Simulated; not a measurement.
**Property card for Pb**

Pb:
```yaml
crystal:
  lattice:
    - [0.00000, 2.44077, 2.44077]
    - [2.44077, 0.00000, 2.44077]
    - [2.44077, 2.44077, 0.00000]
  atoms:
    - { symbol: Pb, position: [0.00000, 0.00000, 0.00000] }
```

Space group Fm-3m (No. 225), fcc (Cu type); conventional cell a = b = c = 4.8815 Å, α = β = γ = 90.00°.

Method: plane-wave PAW LDA. Structure relaxed to zero pressure with the same functional. Other levels are named where they apply.

Cell and energy:

```
Quantity              Result
---------------  -----------
Volume per atom     29.08 Å³
Density          11.83 g/cm³
```

Electronic structure:

```
Quantity                                                                    Result
------------------------------------  --------------------------------------------
Electronic character                                             metallic (no gap)
Density of states at the Fermi level  0.49 states/eV per atom (mean over ±0.08 eV)
```

Measured values beside these (the calculation is for a static lattice, so differences also hold thermal and zero-point effects unless the basis says static lattice):

| quantity | measured | LDA | basis and source |
|---|---|---|---|
| a (Å) | 4.902 | 4.882 | static lattice; 0 K; as given in Gábor I. Csonka, John P. Perdew, Adrienn Ruzsinszky et al., Physical Review B (2009), arXiv:0903.4037 |

Symmetry was held in the LDA relaxation. Spin–orbit coupling is left out wherever it is not named.

Potentials: the later of the program's two PAW sets.
